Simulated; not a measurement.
**CH2N (doublet): one geometry, many settings at distance N1–C2 = 1.485 Å**

Aim: run CH2N (doublet) at one geometry under a spread of methods and options, and see what each costs and gives.

Computed with an electronic-structure code, Gaussian basis. Level: the settings change from run to run.

22 further runs of the same task are left out: 4 for a known fault of the program, 15 that didn't finish, 3 set aside as unsound or not needed.

### 1 The geometry

The geometry derives from a PBE0/def2-TZVP stationary point (not a proven minimum). One bond is set to the value named and the two fragments are kept rigid.

4 atoms, charge 0, spin multiplicity 2.

Atoms are counted from 1 here; the program's logs count them from 0.

Bond lengths: N1–C2 1.485 Å, C2–H3 1.099 Å, C2–H4 1.099 Å. Angles: N1–C2–H3 121.4°, N1–C2–H4 121.4°, H3–C2–H4 117.1°.

Geometry (Å):

```
N     0.0000    0.0000    0.7842
C     0.0000    0.0000   -0.7008
H     0.0000   -0.9374   -1.2737
H     0.0000    0.9373   -1.2737
```

### 2 BCCD/cc-pVDZ

Contents of in.yaml:

```yaml
crystal:
  periodic: [false, false, false]
  atoms:
    - {symbol: N, position_ang: [0.000000, 0.000000, 0.784226]}
    - {symbol: C, position_ang: [0.000000, 0.000000, -0.700774]}
    - {symbol: H, position_ang: [0.000000, -0.937350, -1.273703]}
    - {symbol: H, position_ang: [0.000000, 0.937349, -1.273703]}
basis:
  gaussian: {orbitals: cc-pVDZ}
magnetization: {spin_polarized: false, initial_magnetization: 1}
hamiltonian: {xc: {name: B3LYP}}
correlation: {method: bccd, electrons: outside_noble_gas}
```

Run with:

```sh
dft run in.yaml --threads 1 --pin off --events-out ev --progress --plain --max-ram 2393MiB
```

The program printed (excerpt; [...] marks lines left out):

```text
Functional definition: B3LYP
  name "B3LYP"
  cite "Stephens, Devlin, Chabalowski & Frisch, J. Phys. Chem. 98, 11623 (1994) doi:10.1021/j100096a001"
  cite "Becke, Phys. Rev. A 38, 3098 (1988) doi:10.1103/PhysRevA.38.3098"
  cite "Lee, Yang & Parr, Phys. Rev. B 37, 785 (1988) doi:10.1103/PhysRevB.37.785"
  cite "Vosko, Wilk & Nusair, Can. J. Phys. 58, 1200 (1980) doi:10.1139/p80-159"
[...]
355 factors; integrals over basis functions are off by at most 1.1e-3 eV
[...]
mean field -2556.17579403 eV, -93.9377277923 hartree, gradient 2.5e-6 eV, S^2 0.750000; 0 other end points of the search recorded, 0 dependent functions left out
[...]
unrestricted determinant -2541.79148432 eV, -93.4091141606 hartree, S^2 1.4422
2 core orbitals not correlated: weight in the atoms' cores, before any rotation towards them, 1.000 or more for the frozen orbitals, at most 0.000 for the correlated occupied ones
reference -2540.34051539 eV, -93.3557920361 hartree; 6, 5 occupied and 30, 31 virtual orbitals, 355 factors
second order -8.26515082 eV of doubles, -0.35304598 eV of singles
cycle   1  -8.38149647 eV  change    2.3e-1 eV  update   1.0e-1
[...]
cycle  14  -8.89055271 eV  change    1.9e-6 eV  update   9.9e-6
Total energy: -2549.23106810 eV, -93.6825138218 hartree
```

It took 1.3 s on 1 thread of Intel Xeon 6975P-C, shared host.

From the report: correlation -8.8906 eV; largest double amplitude 0.19.

### 3 CCSD on ROHF/6-31G

in.yaml, as its differences from that of step 2:

```diff
@@ -8,5 +8,6 @@
 basis:
-  gaussian: {orbitals: cc-pVDZ}
+  gaussian: {orbitals: 6-31G, point_charges: [{charge: -1.00, position_ang: [3.371, -0.978, -0.234]}]}
 magnetization: {spin_polarized: false, initial_magnetization: 1}
-hamiltonian: {xc: {name: B3LYP}}
-correlation: {method: bccd, electrons: outside_noble_gas}
+correlation: {method: ccsd, electrons: outside_noble_gas, diis_vectors: 1}
+scf: {omitted_lower_state_checks: [cluster_reference]}
+output: {forces: true}
```

The command is unchanged.

The program printed (excerpt; [...] marks lines left out):

```text
Functional definition: HF
  name "HF"
  cite "Fock, Z. Phys. 61, 126 (1930) doi:10.1007/BF01340294"
  parent pbe
[...]
323 factors; integrals over basis functions are off by at most 2.8e-4 eV
[...]
mean field -2539.55426714 eV, -93.3268979458 hartree, gradient 4.3e-6 eV, S^2 0.750000; 3 other end points of the search recorded, 0 dependent functions left out
2 core orbitals not correlated: weight in the atoms' cores, before any rotation towards them, 1.000 or more for the frozen orbitals, at most 0.000 for the correlated occupied ones
reference -2539.55426714 eV, -93.3268979458 hartree; 6, 5 occupied and 14, 15 virtual orbitals, 323 factors
second order -5.47659554 eV of doubles, -0.03050275 eV of singles
cycle   1  -5.58768858 eV  change   -7.8e-2 eV  update   9.5e-2
[...]
cycle  27  -6.12250711 eV  change   -4.9e-7 eV  update   1.1e-6
[...]
Total energy: -2545.67677425 eV, -93.5518959320 hartree
Atom 0 at     0.000000     0.000000     0.784226 Å, force    -0.149260     0.080253    -6.686962 eV/Å
Atom 1 at     0.000000     0.000000    -0.700774 Å, force    -0.103151    -0.129938     6.066027 eV/Å
Atom 2 at     0.000000    -0.937350    -1.273703 Å, force     0.192172     0.054670     0.393434 eV/Å
Atom 3 at     0.000000     0.937349    -1.273703 Å, force     0.106484     0.005425     0.350415 eV/Å
Dipole moment:     0.076472    -0.036671    -0.502341 e Å
Checks for a lower state left out: cluster_reference
```

Run time: 0.69 s. Hardware: 1 thread of Intel Xeon 6975P-C, shared host.

From the report: correlation -6.1225 eV; T1 0.035; largest double amplitude 0.23.

### 4 CASSCF(11,7)/STO-3G

Contents of in.yaml:

```yaml
crystal:
  periodic: [false, false, false]
  atoms:
    - {symbol: N, position_ang: [0.000000, 0.000000, 0.784226]}
    - {symbol: C, position_ang: [0.000000, 0.000000, -0.700774]}
    - {symbol: H, position_ang: [0.000000, -0.937350, -1.273703]}
    - {symbol: H, position_ang: [0.000000, 0.937349, -1.273703]}
basis:
  gaussian: {orbitals: STO-3G}
magnetization: {spin_polarized: false, initial_magnetization: 1}
hamiltonian: {pseudopotentials: {relativity: none}}
correlation: {active_space: {window: {electrons: 11, orbitals: 7}}}
scf: {lower_state_search: off}
```

Same command.

The program printed:

```text
Functional definition: HF
  name "HF"
  cite "Fock, Z. Phys. 61, 126 (1930) doi:10.1007/BF01340294"
  parent pbe
  exchange = exact_x
  correlation = 0
these checks for a lower state are left out or cut short: stability, starts, cluster_reference, orbital_swaps, neighbouring_geometries, increment
157 factors; integrals over basis functions are off by at most 3.5e-5 eV
mean field evaluation 1: about -2505.7624 eV, gradient 2.5e1 eV
mean field evaluation 2: about -2505.7886 eV, gradient 2.5e1 eV
mean field evaluation 4: about -2508.3232 eV, gradient 1.6e0 eV
mean field evaluation 8: about -2508.3425 eV, gradient 4.1e-2 eV
mean field -2508.34248781 eV, -92.1798862116 hartree, gradient 2.5e-6 eV, S^2 0.750000; 0 other end points of the search recorded, 0 dependent functions left out
reference -2508.34248781 eV, -92.1798862116 hartree; 8, 7 occupied and 4, 5 virtual orbitals, 157 factors
state -2510.70633138 eV, -92.2667558605 hartree
Total energy: -2510.70633138 eV, -92.2667558605 hartree
Checks for a lower state left out: stability, starts, cluster_reference, orbital_swaps, neighbouring_geometries, increment
```

Wall time 0.09 s (1 thread of Intel Xeon 6975P-C, shared host).

From the report: 147 determinants; active occupations 2.00, 2.00, 2.00, 2.00, 1.71, 1.00, 0.29.

### 5 CASSCF(7,5)/cc-pVDZ

Contents of in.yaml:

```yaml
crystal:
  periodic: [false, false, false]
  atoms:
    - {symbol: N, position_ang: [0.000000, 0.000000, 0.784226]}
    - {symbol: C, position_ang: [0.000000, 0.000000, -0.700774]}
    - {symbol: H, position_ang: [0.000000, -0.937350, -1.273703]}
    - {symbol: H, position_ang: [0.000000, 0.937349, -1.273703]}
basis:
  gaussian: {orbitals: cc-pVDZ}
magnetization: {spin_polarized: false, initial_magnetization: 1}
correlation: {active_space: {window: {electrons: 7, orbitals: 5}, states: [{multiplicity: 2, weights: [0.5, 1]}], root: 1}}
output: {forces: true}
```

The command is unchanged.

The program printed (excerpt; [...] marks lines left out):

```text
Functional definition: HF
  name "HF"
  cite "Fock, Z. Phys. 61, 126 (1930) doi:10.1007/BF01340294"
  parent pbe
[...]
697 factors; integrals over basis functions are off by at most 1.6e-7 eV
[...]
mean field -2540.69392343 eV, -93.3687795419 hartree, gradient 1.3e-6 eV, S^2 0.750000; 7 other end points of the search recorded, 0 dependent functions left out
reference -2540.69392343 eV, -93.3687795419 hartree; 8, 7 occupied and 30, 31 virtual orbitals, 697 factors
state -2542.20419891 eV, -93.4242811421 hartree
state -2539.08285265 eV, -93.3095737827 hartree
[...]
Total energy: -2539.08285265 eV, -93.3095737827 hartree
Atom 0 at     0.000000     0.000000     0.784226 Å, force     0.000000    -0.000000    -4.415912 eV/Å
Atom 1 at     0.000000     0.000000    -0.700774 Å, force    -0.000000     0.000000     3.584269 eV/Å
Atom 2 at     0.000000    -0.937350    -1.273703 Å, force     0.000000     0.283182     0.415822 eV/Å
Atom 3 at     0.000000     0.937349    -1.273703 Å, force    -0.000000    -0.283182     0.415822 eV/Å
Dipole moment:    -0.000000     0.000000    -0.496679 e Å
```

Run time: 1.8 s. Hardware: 1 thread of Intel Xeon 6975P-C, shared host.

From the report: 50 determinants; active occupations (of the averaged states) 2.00, 1.99, 1.48, 1.29, 0.24.

### 6 BCCD on UHF/STO-3G

Contents of in.yaml:

```yaml
crystal:
  periodic: [false, false, false]
  atoms:
    - {symbol: N, position_ang: [0.000000, 0.000000, 0.784226]}
    - {symbol: C, position_ang: [0.000000, 0.000000, -0.700774]}
    - {symbol: H, position_ang: [0.000000, -0.937350, -1.273703]}
    - {symbol: H, position_ang: [0.000000, 0.937349, -1.273703]}
basis:
  gaussian: {orbitals: STO-3G}
magnetization: {spin_polarized: true, initial_magnetization: 1}
correlation: {method: bccd, electrons: all, diis_vectors: 1}
output: {forces: true}
```

The command is unchanged.

The program printed (excerpt; [...] marks lines left out):

```text
Functional definition: HF
  name "HF"
  cite "Fock, Z. Phys. 61, 126 (1930) doi:10.1007/BF01340294"
  parent pbe
[...]
157 factors; integrals over basis functions are off by at most 3.5e-5 eV
[...]
mean field -2510.22597107 eV, -92.2491029446 hartree, gradient 1.9e-6 eV, S^2 1.545130; 7 other end points of the search recorded, 0 dependent functions left out
determinant -2510.22597107 eV, -92.2491029446 hartree, with singles and doubles -2513.10019531 eV, -92.3547287372 hartree
determinant -2509.08149050 eV, -92.2070440592 hartree, with singles and doubles -2513.01892891 eV, -92.3517422521 hartree
determinant -2507.46659653 eV, -92.1476978004 hartree, with singles and doubles -2509.15165360 eV, -92.2096225056 hartree
determinant -2510.22597107 eV, -92.2491029446 hartree, with singles and doubles -2513.16291105 eV, -92.3570334982 hartree
determinant -2509.08149050 eV, -92.2070440592 hartree, with singles and doubles -2513.16305578 eV, -92.3570388170 hartree
reference -2510.22597107 eV, -92.2491029446 hartree; 8, 7 occupied and 4, 5 virtual orbitals, 157 factors
second order -1.56609040 eV of doubles, -0.00000000 eV of singles
cycle   1  -3.23586150 eV  change   -3.0e-1 eV  update   8.9e-2
[...]
cycle  30  -2.94144738 eV  change   -5.9e-6 eV  update   1.7e-6
[...]
Total energy: -2513.16741845 eV, -92.3571991420 hartree
Atom 0 at     0.000000     0.000000     0.784226 Å, force     0.000000    -0.000000    -5.585051 eV/Å
Atom 1 at     0.000000     0.000000    -0.700774 Å, force     0.000000    -0.000000     5.743906 eV/Å
Atom 2 at     0.000000    -0.937350    -1.273703 Å, force     0.000000    -0.504875    -0.079427 eV/Å
Atom 3 at     0.000000     0.937349    -1.273703 Å, force    -0.000000     0.504875    -0.079427 eV/Å
Dipole moment:    -0.000000    -0.000000    -0.301864 e Å
```

Wall time 0.76 s (1 thread of Intel Xeon 6975P-C, shared host).

From the report: ⟨S²⟩ of the determinant 1.545 (pure doublet: 0.75); correlation -2.9414 eV; largest double amplitude 0.30. The determinant is far from a pure spin state, so its energy mixes those of several spin states (harmless only where they are near-degenerate, as at dissociation).

(Continued in part 2 of 2.)
